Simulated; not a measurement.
PtS (P4₂/mmc, No. 131) was calculated with r²SCAN0 (PAW).

Settings: plane-wave cutoff 520 eV, 8×8×4 k mesh (along the axes of the cell as run), Fermi–Dirac smearing 0.01 eV, scalar-relativistic PAW data made under PBE.

Cell (measured lattice):

Space group P4₂/mmc (No. 131); a = b = 3.4700 Å, c = 6.1000 Å, α = β = γ = 90.00°

```tsv
atom	site	symmetry	x	y	z
Pt	2c	mmm.	0.0000	0.5000	0.0000
S	2e	-4m2	0.0000	0.0000	0.2500
```

### Question
Give the computed band gap, smallest direct gap on the k points sampled and direct gap at Γ.

### Answer

band gap: 2.54 eV (on the SCF k mesh)
smallest direct gap on the k points sampled: 2.77 eV
direct gap at Γ: 6.94 eV

Measured, for comparison: band gap 0.8 eV (room temperature, not corrected to a static lattice; as tabulated in Setten et al. (2017), arXiv:1709.07349).

Note: cell and atoms aren't relaxed at this level.

Spin–orbit coupling is not included.

The result took very roughly 7 core-minutes.
